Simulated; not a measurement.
**BNH3 (quartet): PBE, r2SCAN, PBE0 over a scan of the distance B1–H4 along a hydrogen transfer, cc-pVDZ**

How well do these functionals follow the top wave-function level for BNH3 (quartet) over a scan of the distance B1–H4 along a hydrogen transfer?

Method: cc-pVDZ, all electrons in the functionals; program: unnamed code, Gaussian basis.

The runs, in order: PBE, r2SCAN, PBE0, at 1.110 Å; 1.194 Å; 1.239 Å; 1.285 Å; 1.330 Å; 1.376 Å; 1.422 Å; 1.467 Å; 1.513 Å.

15 further runs of the same task are left out: 6 for a known fault of the program, 1 for a mislabelled method, 7 that didn't finish, 1 set aside as unsound or not needed.

### 1 The system

The geometry derives from fragments relaxed apart (PBE0/def2-TZVP) and kept rigid, so it is no stationary point. A hydrogen atom is moved between rigid fragments.

5 atoms, charge 0, spin multiplicity 4.

Atoms are counted from 1 here; the program's logs count them from 0.

Bond lengths: B1–H2 1.193 Å, B1–H3 1.193 Å, B1–H4 1.193 Å. Angles: H2–B1–H3 120.0°, H2–B1–H4 120.0°, H3–B1–H4 120.0°.

Geometry (Å):

```xyz
5

B    -1.28438    0.00000    0.00000
H    -1.88111    1.03357    0.00000
H    -1.88111   -1.03357    0.00000
H    -0.09091    0.00000    0.00000
N     1.26862    0.00000    0.00000
```

No dispersion term is added.

The geometry shown and the zero of energy belong to the point 1.194 Å. The yardstick, UCCSDT(Q), and other wave-function levels (R restricted, U unrestricted, valence and pair active spaces) come from earlier runs.

### 2 PBE, 1.110 Å

in.yaml reads:

```yaml
crystal:
  periodic: [false, false, false]
  atoms:
    - {symbol: B, position_ang: [-1.281359, 0.000000, 0.000000]}
    - {symbol: H, position_ang: [-1.878092, 1.033571, 0.000000]}
    - {symbol: H, position_ang: [-1.878092, -1.033571, 0.000000]}
    - {symbol: H, position_ang: [-0.171359, 0.000000, 0.000000]}
    - {symbol: N, position_ang: [1.271641, 0.000000, 0.000000]}
basis:
  gaussian: {orbitals: cc-pVDZ}
magnetization: {spin_polarized: true, initial_magnetization: 3}
hamiltonian: {xc: {name: PBE}}
output: {orbitals: {seedname: orbitals}}
```

Started as:

```bash
dft run in.yaml --threads 1 --pin off --events-out ev --progress --plain --max-ram 2393MiB
```

Log:

```text
Functional definition: PBE
  name "PBE"
  cite "Perdew, Burke & Ernzerhof, Phys. Rev. Lett. 77, 3865 (1996) doi:10.1103/PhysRevLett.77.3865"
  parent pbe
  parameter kappa = 0.804
  parameter beta = 0.06672455060314922
  exchange = pbe_x(kappa = kappa, mu = beta*pi^2/3)
  correlation = pbe_c(beta = beta)
526 factors; their error is unknown
mean field evaluation 1: about -2203.4829 eV, gradient 1.3e1 eV
mean field evaluation 2: about -2203.6705 eV, gradient 1.2e1 eV
mean field evaluation 4: about -2204.9085 eV, gradient 6.4e-1 eV
mean field evaluation 8: about -2204.8906 eV, gradient 5.8e-2 eV
mean field -2204.89061023 eV, -81.0282353975 hartree, gradient 3.2e-5 eV, S^2 3.752828; 0 other end points of the search recorded, 0 dependent functions left out
reference -2204.89063506 eV, -81.0282363098 hartree; 9, 6 occupied and 34, 37 virtual orbitals, 526 factors
Total energy: -2204.89063506 eV, -81.0282363098 hartree
```

Wall time 0.69 s (1 thread of Arm Neoverse V2, shared host).

From the report: ⟨S²⟩ of the determinant 3.753 (pure quartet: 3.75).

### 3 PBE, 1.194 Å

in.yaml reads:

```yaml
crystal:
  periodic: [false, false, false]
  atoms:
    - {symbol: B, position_ang: [-1.284380, 0.000000, 0.000000]}
    - {symbol: H, position_ang: [-1.881114, 1.033571, 0.000000]}
    - {symbol: H, position_ang: [-1.881114, -1.033571, 0.000000]}
    - {symbol: H, position_ang: [-0.090915, 0.000000, 0.000000]}
    - {symbol: N, position_ang: [1.268620, 0.000000, 0.000000]}
basis:
  gaussian: {orbitals: cc-pVDZ}
magnetization: {spin_polarized: true, initial_magnetization: 3}
hamiltonian: {xc: {name: PBE}}
output: {orbitals: {seedname: orbitals}}
```

Same command.

Log, shortened:

```text
Functional definition: PBE
  name "PBE"
  cite "Perdew, Burke & Ernzerhof, Phys. Rev. Lett. 77, 3865 (1996) doi:10.1103/PhysRevLett.77.3865"
  parent pbe
[...]
526 factors; their error is unknown
[...]
mean field -2205.00653678 eV, -81.0324956197 hartree, gradient 6.5e-5 eV, S^2 3.753469; 3 other end points of the search recorded, 0 dependent functions left out
reference -2205.00656179 eV, -81.0324965387 hartree; 9, 6 occupied and 34, 37 virtual orbitals, 526 factors
Total energy: -2205.00656179 eV, -81.0324965387 hartree
```

It took 1.3 s on 1 thread of Arm Neoverse V2, shared host.

From the report: ⟨S²⟩ of the determinant 3.753 (pure quartet: 3.75).

### 4 PBE, 1.239 Å

in.yaml reads:

```yaml
crystal:
  periodic: [false, false, false]
  atoms:
    - {symbol: B, position_ang: [-1.286029, 0.000000, 0.000000]}
    - {symbol: H, position_ang: [-1.882762, 1.033571, 0.000000]}
    - {symbol: H, position_ang: [-1.882762, -1.033571, 0.000000]}
    - {symbol: H, position_ang: [-0.047029, 0.000000, 0.000000]}
    - {symbol: N, position_ang: [1.266971, 0.000000, 0.000000]}
basis:
  gaussian: {orbitals: cc-pVDZ}
magnetization: {spin_polarized: true, initial_magnetization: 3}
hamiltonian: {xc: {name: PBE}}
output: {orbitals: {seedname: orbitals}}
```

Launched as before.

Log, shortened:

```text
Functional definition: PBE
  name "PBE"
  cite "Perdew, Burke & Ernzerhof, Phys. Rev. Lett. 77, 3865 (1996) doi:10.1103/PhysRevLett.77.3865"
  parent pbe
[...]
526 factors; their error is unknown
[...]
mean field -2205.01036412 eV, -81.0326362716 hartree, gradient 1.1e-5 eV, S^2 3.753868; 3 other end points of the search recorded, 0 dependent functions left out
reference -2205.01038925 eV, -81.0326371951 hartree; 9, 6 occupied and 34, 37 virtual orbitals, 526 factors
Total energy: -2205.01038925 eV, -81.0326371951 hartree
```

Wall time 1.2 s (1 thread of Arm Neoverse V2, shared host).

From the report: ⟨S²⟩ of the determinant 3.754 (pure quartet: 3.75).

From 1.194 Å: -0.4 kJ/mol.

### 5 PBE, 1.285 Å

in.yaml reads:

```yaml
crystal:
  periodic: [false, false, false]
  atoms:
    - {symbol: B, position_ang: [-1.287694, 0.000000, 0.000000]}
    - {symbol: H, position_ang: [-1.884428, 1.033571, 0.000000]}
    - {symbol: H, position_ang: [-1.884428, -1.033571, 0.000000]}
    - {symbol: H, position_ang: [-0.002694, 0.000000, 0.000000]}
    - {symbol: N, position_ang: [1.265306, 0.000000, 0.000000]}
basis:
  gaussian: {orbitals: cc-pVDZ}
magnetization: {spin_polarized: true, initial_magnetization: 3}
hamiltonian: {xc: {name: PBE}}
output: {orbitals: {seedname: orbitals}}
```

Launched as before.

Log, shortened:

```text
Functional definition: PBE
  name "PBE"
  cite "Perdew, Burke & Ernzerhof, Phys. Rev. Lett. 77, 3865 (1996) doi:10.1103/PhysRevLett.77.3865"
  parent pbe
[...]
526 factors; their error is unknown
[...]
mean field -2204.98827373 eV, -81.0318244648 hartree, gradient 1.1e-5 eV, S^2 3.754264; 4 other end points of the search recorded, 0 dependent functions left out
reference -2204.98829900 eV, -81.0318253936 hartree; 9, 6 occupied and 34, 37 virtual orbitals, 526 factors
Total energy: -2204.98829900 eV, -81.0318253936 hartree
```

Run time: 1.3 s. Hardware: 1 thread of Arm Neoverse V2, shared host.

From the report: ⟨S²⟩ of the determinant 3.754 (pure quartet: 3.75).

From 1.194 Å: +1.8 kJ/mol.

### 6 PBE, 1.330 Å

in.yaml reads:

```yaml
crystal:
  periodic: [false, false, false]
  atoms:
    - {symbol: B, position_ang: [-1.289323, 0.000000, 0.000000]}
    - {symbol: H, position_ang: [-1.886057, 1.033571, 0.000000]}
    - {symbol: H, position_ang: [-1.886057, -1.033571, 0.000000]}
    - {symbol: H, position_ang: [0.040677, 0.000000, 0.000000]}
    - {symbol: N, position_ang: [1.263677, 0.000000, 0.000000]}
basis:
  gaussian: {orbitals: cc-pVDZ}
magnetization: {spin_polarized: true, initial_magnetization: 3}
hamiltonian: {xc: {name: PBE}}
output: {orbitals: {seedname: orbitals}}
```

The command is unchanged.

Log, shortened:

```text
Functional definition: PBE
  name "PBE"
  cite "Perdew, Burke & Ernzerhof, Phys. Rev. Lett. 77, 3865 (1996) doi:10.1103/PhysRevLett.77.3865"
  parent pbe
[...]
526 factors; their error is unknown
[...]
mean field -2204.94979663 eV, -81.0304104573 hartree, gradient 1.0e-5 eV, S^2 3.754599; 4 other end points of the search recorded, 0 dependent functions left out
reference -2204.94982205 eV, -81.0304113916 hartree; 9, 6 occupied and 34, 37 virtual orbitals, 526 factors
Total energy: -2204.94982205 eV, -81.0304113916 hartree
```

It took 1.3 s on 1 thread of Arm Neoverse V2, shared host.

From the report: ⟨S²⟩ of the determinant 3.755 (pure quartet: 3.75).

From 1.194 Å: +5.5 kJ/mol.

### 7 PBE, 1.376 Å

in.yaml reads:

```yaml
crystal:
  periodic: [false, false, false]
  atoms:
    - {symbol: B, position_ang: [-1.290989, 0.000000, 0.000000]}
    - {symbol: H, position_ang: [-1.887722, 1.033571, 0.000000]}
    - {symbol: H, position_ang: [-1.887722, -1.033571, 0.000000]}
    - {symbol: H, position_ang: [0.085011, 0.000000, 0.000000]}
    - {symbol: N, position_ang: [1.262011, 0.000000, 0.000000]}
basis:
  gaussian: {orbitals: cc-pVDZ}
magnetization: {spin_polarized: true, initial_magnetization: 3}
hamiltonian: {xc: {name: PBE}}
output: {orbitals: {seedname: orbitals}}
```

Launched as before.

Log, shortened:

```text
Functional definition: PBE
  name "PBE"
  cite "Perdew, Burke & Ernzerhof, Phys. Rev. Lett. 77, 3865 (1996) doi:10.1103/PhysRevLett.77.3865"
  parent pbe
[...]
526 factors; their error is unknown
[...]
mean field -2204.89751782 eV, -81.0284892467 hartree, gradient 1.0e-5 eV, S^2 3.754849; 4 other end points of the search recorded, 0 dependent functions left out
reference -2204.89754340 eV, -81.0284901866 hartree; 9, 6 occupied and 34, 37 virtual orbitals, 526 factors
Total energy: -2204.89754340 eV, -81.0284901866 hartree
```

Wall time 1.3 s (1 thread of Arm Neoverse V2, shared host).

From the report: ⟨S²⟩ of the determinant 3.755 (pure quartet: 3.75).

From 1.194 Å: +10.5 kJ/mol.

### 8 PBE, 1.422 Å

in.yaml reads:

```yaml
crystal:
  periodic: [false, false, false]
  atoms:
    - {symbol: B, position_ang: [-1.292654, 0.000000, 0.000000]}
    - {symbol: H, position_ang: [-1.889387, 1.033571, 0.000000]}
    - {symbol: H, position_ang: [-1.889387, -1.033571, 0.000000]}
    - {symbol: H, position_ang: [0.129346, 0.000000, 0.000000]}
    - {symbol: N, position_ang: [1.260346, 0.000000, 0.000000]}
basis:
  gaussian: {orbitals: cc-pVDZ}
magnetization: {spin_polarized: true, initial_magnetization: 3}
hamiltonian: {xc: {name: PBE}}
output: {orbitals: {seedname: orbitals}}
```

Launched as before.

Log, shortened:

```text
Functional definition: PBE
  name "PBE"
  cite "Perdew, Burke & Ernzerhof, Phys. Rev. Lett. 77, 3865 (1996) doi:10.1103/PhysRevLett.77.3865"
  parent pbe
[...]
526 factors; their error is unknown
[...]
mean field -2204.83131525 eV, -81.0260563470 hartree, gradient 1.0e-5 eV, S^2 3.754982; 4 other end points of the search recorded, 0 dependent functions left out
reference -2204.83134097 eV, -81.0260572923 hartree; 9, 6 occupied and 34, 37 virtual orbitals, 526 factors
Total energy: -2204.83134097 eV, -81.0260572923 hartree
```

Run time: 1.4 s. Hardware: 1 thread of Arm Neoverse V2, shared host.

From the report: ⟨S²⟩ of the determinant 3.755 (pure quartet: 3.75).

From 1.194 Å: +16.9 kJ/mol.

### 9 PBE, 1.467 Å

in.yaml reads:

```yaml
crystal:
  periodic: [false, false, false]
  atoms:
    - {symbol: B, position_ang: [-1.294283, 0.000000, 0.000000]}
    - {symbol: H, position_ang: [-1.891016, 1.033571, 0.000000]}
    - {symbol: H, position_ang: [-1.891016, -1.033571, 0.000000]}
    - {symbol: H, position_ang: [0.172717, 0.000000, 0.000000]}
    - {symbol: N, position_ang: [1.258717, 0.000000, 0.000000]}
basis:
  gaussian: {orbitals: cc-pVDZ}
magnetization: {spin_polarized: true, initial_magnetization: 3}
hamiltonian: {xc: {name: PBE}}
output: {orbitals: {seedname: orbitals}}
```

The command is unchanged.

Log, shortened:

```text
Functional definition: PBE
  name "PBE"
  cite "Perdew, Burke & Ernzerhof, Phys. Rev. Lett. 77, 3865 (1996) doi:10.1103/PhysRevLett.77.3865"
  parent pbe
[...]
526 factors; their error is unknown
[...]
mean field -2204.74650226 eV, -81.0229395272 hartree, gradient 1.0e-5 eV, S^2 3.755006; 4 other end points of the search recorded, 0 dependent functions left out
reference -2204.74652812 eV, -81.0229404775 hartree; 9, 6 occupied and 34, 37 virtual orbitals, 526 factors
Total energy: -2204.74652812 eV, -81.0229404775 hartree
```

Run time: 1.3 s. Hardware: 1 thread of Arm Neoverse V2, shared host.

From the report: ⟨S²⟩ of the determinant 3.755 (pure quartet: 3.75).

From 1.194 Å: +25.1 kJ/mol.

### 10 PBE, 1.513 Å

in.yaml reads:

```yaml
crystal:
  periodic: [false, false, false]
  atoms:
    - {symbol: B, position_ang: [-1.295948, 0.000000, 0.000000]}
    - {symbol: H, position_ang: [-1.892682, 1.033571, 0.000000]}
    - {symbol: H, position_ang: [-1.892682, -1.033571, 0.000000]}
    - {symbol: H, position_ang: [0.217052, 0.000000, 0.000000]}
    - {symbol: N, position_ang: [1.257052, 0.000000, 0.000000]}
basis:
  gaussian: {orbitals: cc-pVDZ}
magnetization: {spin_polarized: true, initial_magnetization: 3}
hamiltonian: {xc: {name: PBE}}
output: {orbitals: {seedname: orbitals}}
```

Same command.

Log, shortened:

```text
Functional definition: PBE
  name "PBE"
  cite "Perdew, Burke & Ernzerhof, Phys. Rev. Lett. 77, 3865 (1996) doi:10.1103/PhysRevLett.77.3865"
  parent pbe
[...]
526 factors; their error is unknown
[...]
mean field -2204.62588654 eV, -81.0185069811 hartree, gradient 1.0e-5 eV, S^2 3.754947; 4 other end points of the search recorded, 0 dependent functions left out
reference -2204.62591252 eV, -81.0185079359 hartree; 9, 6 occupied and 34, 37 virtual orbitals, 526 factors
Total energy: -2204.62591252 eV, -81.0185079359 hartree
```

Wall time 1.3 s (1 thread of Arm Neoverse V2, shared host).

From the report: ⟨S²⟩ of the determinant 3.755 (pure quartet: 3.75).

From 1.194 Å: +36.7 kJ/mol.

### 11 r2SCAN, 1.110 Å

in.yaml reads:

```yaml
crystal:
  periodic: [false, false, false]
  atoms:
    - {symbol: B, position_ang: [-1.281359, 0.000000, 0.000000]}
    - {symbol: H, position_ang: [-1.878092, 1.033571, 0.000000]}
    - {symbol: H, position_ang: [-1.878092, -1.033571, 0.000000]}
    - {symbol: H, position_ang: [-0.171359, 0.000000, 0.000000]}
    - {symbol: N, position_ang: [1.271641, 0.000000, 0.000000]}
basis:
  gaussian: {orbitals: cc-pVDZ}
magnetization: {spin_polarized: true, initial_magnetization: 3}
hamiltonian: {xc: {name: r2SCAN}}
```

Launched as before.

Log, shortened:

```text
Functional definition: r2SCAN
  name "r2SCAN"
  cite "Furness, Kaplan, Ning, Perdew & Sun, J. Phys. Chem. Lett. 11, 8208 (2020) doi:10.1021/acs.jpclett.0c02405"
  cite "Furness, Kaplan, Ning, Perdew & Sun, J. Phys. Chem. Lett. 11, 9248 (2020) doi:10.1021/acs.jpclett.0c03077"
  parent r2scan
[...]
526 factors; their error is unknown
[...]
mean field -2207.08406036 eV, -81.1088432029 hartree, gradient 6.6e-5 eV, S^2 3.756022; 0 other end points of the search recorded, 0 dependent functions left out
reference -2207.08406815 eV, -81.1088434893 hartree; 9, 6 occupied and 34, 37 virtual orbitals, 526 factors
Total energy: -2207.08406815 eV, -81.1088434893 hartree
```

Run time: 1.4 s. Hardware: 1 thread of Arm Neoverse V2, shared host.

From the report: ⟨S²⟩ of the determinant 3.756 (pure quartet: 3.75).

### 12 r2SCAN, 1.194 Å

in.yaml reads:

```yaml
crystal:
  periodic: [false, false, false]
  atoms:
    - {symbol: B, position_ang: [-1.284380, 0.000000, 0.000000]}
    - {symbol: H, position_ang: [-1.881114, 1.033571, 0.000000]}
    - {symbol: H, position_ang: [-1.881114, -1.033571, 0.000000]}
    - {symbol: H, position_ang: [-0.090915, 0.000000, 0.000000]}
    - {symbol: N, position_ang: [1.268620, 0.000000, 0.000000]}
basis:
  gaussian: {orbitals: cc-pVDZ}
magnetization: {spin_polarized: true, initial_magnetization: 3}
hamiltonian: {xc: {name: r2SCAN}}
```

Launched as before.

Log, shortened:

```text
Functional definition: r2SCAN
  name "r2SCAN"
  cite "Furness, Kaplan, Ning, Perdew & Sun, J. Phys. Chem. Lett. 11, 8208 (2020) doi:10.1021/acs.jpclett.0c02405"
  cite "Furness, Kaplan, Ning, Perdew & Sun, J. Phys. Chem. Lett. 11, 9248 (2020) doi:10.1021/acs.jpclett.0c03077"
  parent r2scan
[...]
526 factors; their error is unknown
[...]
mean field -2207.15883835 eV, -81.1115912434 hartree, gradient 2.5e-5 eV, S^2 3.757268; 0 other end points of the search recorded, 0 dependent functions left out
reference -2207.15884616 eV, -81.1115915304 hartree; 9, 6 occupied and 34, 37 virtual orbitals, 526 factors
Total energy: -2207.15884616 eV, -81.1115915304 hartree
```

Run time: 1.5 s. Hardware: 1 thread of Arm Neoverse V2, shared host.

From the report: ⟨S²⟩ of the determinant 3.757 (pure quartet: 3.75).

### 13 r2SCAN, 1.239 Å

in.yaml reads:

```yaml
crystal:
  periodic: [false, false, false]
  atoms:
    - {symbol: B, position_ang: [-1.286029, 0.000000, 0.000000]}
    - {symbol: H, position_ang: [-1.882762, 1.033571, 0.000000]}
    - {symbol: H, position_ang: [-1.882762, -1.033571, 0.000000]}
    - {symbol: H, position_ang: [-0.047029, 0.000000, 0.000000]}
    - {symbol: N, position_ang: [1.266971, 0.000000, 0.000000]}
basis:
  gaussian: {orbitals: cc-pVDZ}
magnetization: {spin_polarized: true, initial_magnetization: 3}
hamiltonian: {xc: {name: r2SCAN}}
output: {forces: true}
```

Same command.

Log:

```text
Functional definition: r2SCAN
  name "r2SCAN"
  cite "Furness, Kaplan, Ning, Perdew & Sun, J. Phys. Chem. Lett. 11, 8208 (2020) doi:10.1021/acs.jpclett.0c02405"
  cite "Furness, Kaplan, Ning, Perdew & Sun, J. Phys. Chem. Lett. 11, 9248 (2020) doi:10.1021/acs.jpclett.0c03077"
  parent r2scan
  parameter k0 = 0.174
  parameter k1 = 0.065
  parameter a1 = 4.9479
  exchange = r2scan_x(k0 = k0, k1 = k1, a1 = a1)
  correlation = r2scan_c
526 factors; their error is unknown
mean field evaluation 1: about -2206.3609 eV, gradient 9.9e0 eV
mean field evaluation 2: about -2206.8467 eV, gradient 6.4e0 eV
mean field evaluation 4: about -2207.1605 eV, gradient 7.1e-1 eV
mean field evaluation 8: about -2207.1387 eV, gradient 8.2e-2 eV
mean field evaluation 16: about -2207.1388 eV, gradient 2.9e-5 eV
mean field -2207.13875856 eV, -81.1108533248 hartree, gradient 2.9e-5 eV, S^2 3.758042; 0 other end points of the search recorded, 0 dependent functions left out
the calculation of the forces begins
reference -2207.13876639 eV, -81.1108536124 hartree; 9, 6 occupied and 34, 37 virtual orbitals, 526 factors
Total energy: -2207.13876639 eV, -81.1108536124 hartree
Atom 0 at    -1.286029     0.000000     0.000000 Å, force    -1.607858    -0.000000    -0.000000 eV/Å
Atom 1 at    -1.882762     1.033571     0.000000 Å, force    -0.096816     0.313940     0.000000 eV/Å
Atom 2 at    -1.882762    -1.033571     0.000000 Å, force    -0.096816    -0.313940     0.000000 eV/Å
Atom 3 at    -0.047029     0.000000     0.000000 Å, force    -0.757526     0.000000    -0.000000 eV/Å
Atom 4 at     1.266971     0.000000     0.000000 Å, force     2.559016     0.000000     0.000000 eV/Å
Dipole moment:    -0.162244    -0.000000     0.000000 e Å
```

Run time: 1.7 s. Hardware: 1 thread of Arm Neoverse V2, shared host.

From the report: ⟨S²⟩ of the determinant 3.758 (pure quartet: 3.75).

From 1.194 Å: +1.9 kJ/mol.

### 14 r2SCAN, 1.285 Å

in.yaml reads:

```yaml
crystal:
  periodic: [false, false, false]
  atoms:
    - {symbol: B, position_ang: [-1.287694, 0.000000, 0.000000]}
    - {symbol: H, position_ang: [-1.884428, 1.033571, 0.000000]}
    - {symbol: H, position_ang: [-1.884428, -1.033571, 0.000000]}
    - {symbol: H, position_ang: [-0.002694, 0.000000, 0.000000]}
    - {symbol: N, position_ang: [1.265306, 0.000000, 0.000000]}
basis:
  gaussian: {orbitals: cc-pVDZ}
magnetization: {spin_polarized: true, initial_magnetization: 3}
hamiltonian: {xc: {name: r2SCAN}}
```

Same command.

Log, shortened:

```text
Functional definition: r2SCAN
  name "r2SCAN"
  cite "Furness, Kaplan, Ning, Perdew & Sun, J. Phys. Chem. Lett. 11, 8208 (2020) doi:10.1021/acs.jpclett.0c02405"
  cite "Furness, Kaplan, Ning, Perdew & Sun, J. Phys. Chem. Lett. 11, 9248 (2020) doi:10.1021/acs.jpclett.0c03077"
  parent r2scan
[...]
526 factors; their error is unknown
[...]
mean field -2207.09342340 eV, -81.1091872882 hartree, gradient 5.7e-6 eV, S^2 3.758830; 1 other end points of the search recorded, 0 dependent functions left out
reference -2207.09343125 eV, -81.1091875767 hartree; 9, 6 occupied and 34, 37 virtual orbitals, 526 factors
Total energy: -2207.09343125 eV, -81.1091875767 hartree
```

Run time: 1.6 s. Hardware: 1 thread of Arm Neoverse V2, shared host.

From the report: ⟨S²⟩ of the determinant 3.759 (pure quartet: 3.75).

From 1.194 Å: +6.3 kJ/mol.

### 15 r2SCAN, 1.330 Å

in.yaml reads:

```yaml
crystal:
  periodic: [false, false, false]
  atoms:
    - {symbol: B, position_ang: [-1.289323, 0.000000, 0.000000]}
    - {symbol: H, position_ang: [-1.886057, 1.033571, 0.000000]}
    - {symbol: H, position_ang: [-1.886057, -1.033571, 0.000000]}
    - {symbol: H, position_ang: [0.040677, 0.000000, 0.000000]}
    - {symbol: N, position_ang: [1.263677, 0.000000, 0.000000]}
basis:
  gaussian: {orbitals: cc-pVDZ}
magnetization: {spin_polarized: true, initial_magnetization: 3}
hamiltonian: {xc: {name: r2SCAN}}
output: {forces: true}
```

Same command.

Log:

```text
Functional definition: r2SCAN
  name "r2SCAN"
  cite "Furness, Kaplan, Ning, Perdew & Sun, J. Phys. Chem. Lett. 11, 8208 (2020) doi:10.1021/acs.jpclett.0c02405"
  cite "Furness, Kaplan, Ning, Perdew & Sun, J. Phys. Chem. Lett. 11, 9248 (2020) doi:10.1021/acs.jpclett.0c03077"
  parent r2scan
  parameter k0 = 0.174
  parameter k1 = 0.065
  parameter a1 = 4.9479
  exchange = r2scan_x(k0 = k0, k1 = k1, a1 = a1)
  correlation = r2scan_c
526 factors; their error is unknown
mean field evaluation 1: about -2206.3235 eV, gradient 9.8e0 eV
mean field evaluation 2: about -2206.8595 eV, gradient 5.3e0 eV
mean field evaluation 4: about -2207.0563 eV, gradient 9.0e-1 eV
mean field evaluation 8: about -2207.0351 eV, gradient 1.0e-1 eV
mean field evaluation 16: about -2205.8208 eV, gradient 7.4e0 eV
mean field -2207.03516072 eV, -81.1070461744 hartree, gradient 3.5e-5 eV, S^2 3.759526; 1 other end points of the search recorded, 0 dependent functions left out
the calculation of the forces begins
reference -2207.03516860 eV, -81.1070464640 hartree; 9, 6 occupied and 34, 37 virtual orbitals, 526 factors
Total energy: -2207.03516860 eV, -81.1070464640 hartree
Atom 0 at    -1.289323     0.000000     0.000000 Å, force    -1.062440     0.000000    -0.000000 eV/Å
Atom 1 at    -1.886057     1.033571     0.000000 Å, force    -0.062026     0.346577     0.000000 eV/Å
Atom 2 at    -1.886057    -1.033571     0.000000 Å, force    -0.062026    -0.346577     0.000000 eV/Å
Atom 3 at     0.040677     0.000000     0.000000 Å, force    -1.392849    -0.000000    -0.000000 eV/Å
Atom 4 at     1.263677     0.000000     0.000000 Å, force     2.579342    -0.000000     0.000000 eV/Å
Dipole moment:    -0.193372     0.000000     0.000000 e Å
```

Run time: 1.8 s. Hardware: 1 thread of Arm Neoverse V2, shared host.

From the report: ⟨S²⟩ of the determinant 3.760 (pure quartet: 3.75).

From 1.194 Å: +11.9 kJ/mol.

(Continued in part 2 of 3.)
